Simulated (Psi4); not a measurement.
**C2H6O (dimethyl ether) at r2SCAN/cc-pVDZ**

Aim: the energy change on altering one bond length of C2H6O (dimethyl ether) at r2SCAN/cc-pVDZ, from 2 runs. 

The results are computed with Psi4 1.11.

**Experimental background.**

NIST CCCBDB quotes, for the gas: dipole moment 1.3 D.

How close the calculation comes is told below.

## Step 1: The structure to begin with

C2H6O: 9 atoms, total charge 0, spin state singlet. SMILES: `COC`. The shape is that of a PBE0-D4/def2-TZVP optimisation.

Bond lengths: C1–O2 1.399 Å, O2–C3 1.399 Å, C1–H4 1.100 Å, C1–H5 1.090 Å, C1–H6 1.100 Å, C3–H7 1.100 Å, C3–H8 1.090 Å, C3–H9 1.100 Å. Some angles: C1–O2–C3 112.1°, O2–C1–H4 111.6°, O2–C1–H5 107.7°, O2–C1–H6 111.6°, O2–C3–H7 111.6°, O2–C3–H8 107.7°, O2–C3–H9 111.6°, H4–C1–H5 108.9°, H4–C1–H6 108.2°, H5–C1–H6 108.9°.

## Step 2: The energy at r2SCAN/cc-pVDZ

Contents of c2h6o.dat:

```
memory 1600 mb

molecule mol {
  C     -0.78081594     1.64910730    -1.21949696
  O      1.06463390    -0.24156369    -1.12623898
  C      0.90527330    -1.67733981     1.08783974
  H     -2.69786750     0.84848703    -1.16820979
  H     -0.53503816     2.67796869    -2.98763811
  H     -0.59135200     2.98026817     0.36505729
  H     -0.93256095    -2.63427822     1.24704917
  H      2.39413182    -3.10003902     1.02062218
  H      1.17359551    -0.50262935     2.78099655
  units bohr
  symmetry c1
}

set globals {
  basis                cc-pVDZ
  reference            rks
  puream               true
  e_convergence        1e-09
  d_convergence        1e-08
  scf_type             pk
  dft_radial_points    99
  dft_spherical_points 590
}

energy('r2scan')
print_variables()
```

Started as:

```bash
$ psi4 -i c2h6o.dat -o c2h6o.out -n 1
```

c2h6o.out:

```text
[...]
  Running in c1 symmetry.
[...]
  Nuclear repulsion =   84.355496646164028
[...]
  Multiplicity = 1
[...]
  Nalpha       = 13
  Nbeta        = 13
[...]
    Number of basis functions: 72
[...]
   @RKS iter   1:  -154.69546537534566   -2.52520e-01   9.28627e-03 DIIS/ADIIS
[...]
   @RKS iter  10:  -154.93501579946670   -2.04636e-12   1.91108e-09 DIIS
[...]
    Orbital Energies [Eh]
    ---------------------
    Doubly Occupied:
       1A    -18.962123     2A    -10.082894     3A    -10.082894
       4A     -1.000308     5A     -0.686244     6A     -0.600542
       7A     -0.443950     8A     -0.434907     9A     -0.432577
      10A     -0.358374    11A     -0.341198    12A     -0.280226
      13A     -0.215279
[...]
  @RKS Final Energy:  -154.93501579946670
   => Energetics <=
    Nuclear Repulsion Energy =             84.3554966461640277
    One-Electron Energy =                -376.6451380751104807
    Two-Electron Energy =                 158.9659962410780167
    DFT Exchange-Correlation Energy =     -21.6113706115982787
    Empirical Dispersion Energy =           0.0000000000000000
    VV10 Nonlocal Energy =                  0.0000000000000000
    Total Energy =                       -154.9350157994666972
[...]
 Multipole Moments:
 ------------------------------------------------------------------------------------
     Multipole            Electronic (a.u.)      Nuclear  (a.u.)        Total (a.u.)
 ------------------------------------------------------------------------------------
 L = 1.  Multiply by 2.5417464519 to convert [e a0] to [Debye]
 Dipole X            :          1.4086360           -1.7080973           -0.2994613
 Dipole Y            :         -0.3196041            0.3875483            0.0679442
 Dipole Z            :         -1.4901489            1.8069260            0.3167771
 Magnitude           :                                                    0.4411815
[...]
```

Run time: 42 s. Hardware: 1 thread of Intel Xeon at 2.70GHz, shared host; peak memory 1.1 GiB.

## Step 3: The distorted shape: energy and gradient at r2SCAN/cc-pVDZ

Contents of c2h6o.xyz:

```xyz
9
C2H6O
C     -0.493400     0.309118    -1.316157
O      0.483170    -0.691382    -1.266807
C      0.398840    -1.451162    -0.095167
H     -1.507860    -0.114552    -1.289017
H     -0.363340     0.853568    -2.251817
H     -0.312930     1.577090     0.193180
H     -0.573700    -1.957552    -0.010917
H      1.186710    -2.204022    -0.130737
H      0.540830    -0.829532     0.800813
```

Contents of job.py:

```python
import psi4

psi4.set_memory('1600 MB')
psi4.set_num_threads(1)
psi4.set_output_file('c2h6o.out', False)

with open('c2h6o.xyz') as f:
    atoms = ''.join(f.readlines()[2:])
geom = psi4.geometry('0 1\n' + atoms + 'symmetry c1\nno_reorient\nno_com')

psi4.set_options({
    'basis': 'cc-pVDZ',
    'puream': True,
    'e_convergence': 1e-09,
    'd_convergence': 1e-08,
    'scf_type': 'pk',
    'dft_radial_points': 99,
    'dft_spherical_points': 590,
})

energy_value, wavefunction = psi4.gradient("r2scan", return_wfn=True)
psi4.oeprop(wavefunction, "LOWDIN_CHARGES", "DIPOLE", "MULLIKEN_CHARGES", title="R2SCAN")
print('gradient / Eh bohr^-1')
print(energy_value.np.round(6))
print(f'energy = {wavefunction.energy():.10f} Eh')
```

Started as:

```bash
$ python job.py
```

c2h6o.out:

```text
[...]
  Running in c1 symmetry.
[...]
  Nuclear repulsion =   82.099449894024630
[...]
  Multiplicity = 1
[...]
  Nalpha       = 13
  Nbeta        = 13
[...]
    Number of basis functions: 72
[...]
   @RKS iter   1:  -154.51153280017297   -2.62200e-01   9.85191e-03 ADIIS/DIIS
[...]
   @RKS iter  12:  -154.82643979782787   -1.27898e-12   5.37032e-09 DIIS
[...]
    Orbital Energies [Eh]
    ---------------------
    Doubly Occupied:
       1A    -19.007414     2A    -10.135781     3A    -10.097104
       4A     -1.031697     5A     -0.698326     6A     -0.600062
       7A     -0.462464     8A     -0.454342     9A     -0.429115
      10A     -0.360456    11A     -0.324699    12A     -0.284894
      13A     -0.223236
[...]
  @RKS Final Energy:  -154.82643979782787
   => Energetics <=
    Nuclear Repulsion Energy =             82.0994498940246302
    One-Electron Energy =                -371.6646698769278601
    Two-Electron Energy =                 156.1543881699998906
    DFT Exchange-Correlation Energy =     -21.4156079849245380
    Empirical Dispersion Energy =           0.0000000000000000
    VV10 Nonlocal Energy =                  0.0000000000000000
    Total Energy =                       -154.8264397978278737
[...]
  -Total Gradient:
     Atom            X                  Y                   Z
    ------   -----------------  -----------------  -----------------
       1       -0.023121520190     0.000706964295    -0.021617530756
       2        0.015594149642    -0.034986018062    -0.000029610641
       3        0.001440742081     0.009478065365    -0.006830940393
       4        0.005081433643    -0.004295141476    -0.015734287947
       5       -0.005919373049    -0.011527151538    -0.001719419078
       6        0.006765502847     0.040343078270     0.046973522256
       7        0.004727143391     0.001889617974    -0.000662122320
       8       -0.004175671667     0.003970923274     0.001626668050
       9       -0.000340474188    -0.005518183620    -0.001865060520
[...]
 Multipole Moments:
 ------------------------------------------------------------------------------------
     Multipole            Electronic (a.u.)      Nuclear  (a.u.)        Total (a.u.)
 ------------------------------------------------------------------------------------
 L = 1.  Multiply by 2.5417464519 to convert [e a0] to [Debye]
 Dipole X            :         -4.5414378            4.2853508           -0.2560869
 Dipole Y            :         27.9042719          -28.4561007           -0.5518288
 Dipole Z            :         40.1793749          -40.2339605           -0.0545856
 Magnitude           :                                                    0.6107988
[...]
  Mulliken Charges: (a.u.)
   Center  Symbol    Alpha    Beta     Spin     Total
       1     C     2.98357  2.98357  0.00000  0.03286
       2     O     4.13388  4.13388  0.00000 -0.26775
       3     C     2.94627  2.94627  0.00000  0.10745
       4     H     0.47010  0.47010  0.00000  0.05980
       5     H     0.46734  0.46734  0.00000  0.06532
       6     H     0.55407  0.55407  0.00000 -0.10814
       7     H     0.48701  0.48701  0.00000  0.02598
       8     H     0.47725  0.47725  0.00000  0.04549
       9     H     0.48051  0.48051  0.00000  0.03898
   Total alpha = 13.00000, Total beta = 13.00000, Total charge = -0.00000
[...]
```

On the terminal:

```text
gradient / Eh bohr^-1
[[-2.3122e-02  7.0700e-04 -2.1618e-02]
 [ 1.5594e-02 -3.4986e-02 -3.0000e-05]
 [ 1.4410e-03  9.4780e-03 -6.8310e-03]
 [ 5.0810e-03 -4.2950e-03 -1.5734e-02]
 [-5.9190e-03 -1.1527e-02 -1.7190e-03]
 [ 6.7660e-03  4.0343e-02  4.6974e-02]
 [ 4.7270e-03  1.8900e-03 -6.6200e-04]
 [-4.1760e-03  3.9710e-03  1.6270e-03]
 [-3.4000e-04 -5.5180e-03 -1.8650e-03]]
energy = -154.8264397978 Eh
```

It took 52 s on 1 thread of Intel Xeon at 2.70GHz, shared host; peak memory 1.1 GiB.

## Step 4: What came out

At r2SCAN/cc-pVDZ:

| quantity | value |
| --- | --- |
| first shape: total energy | -154.93502 Eh |
| first shape: dipole moment | 1.12 D |
| first shape: HOMO energy | -5.86 eV |
| first shape: LUMO energy | 1.82 eV |
| first shape: HOMO–LUMO gap | 7.68 eV |
| distorted shape: total energy | -154.82644 Eh |
| distorted shape: dipole moment | 1.55 D |
| distorted shape: HOMO energy | -6.07 eV |
| distorted shape: LUMO energy | -2.06 eV |
| distorted shape: HOMO–LUMO gap | 4.02 eV |
| distorted shape: largest force on an atom | 3.203 eV/Å |
| energy change with the C1–H6 bond stretched from 1.100 to 1.980 Å | 2.955 eV |

**Reading.** With the C1–H6 bond stretched from 1.100 to 1.980 Å the energy rises by 2.95 eV (285 kJ/mol). The first shape isn't relaxed at this level, so the change isn't measured from a minimum. A restricted reference can't describe the breaking bond well at this length. Experiment gives 1.30 D for the dipole moment (NIST CCCBDB), so the computed value is 0.18 D (14 %) too low.
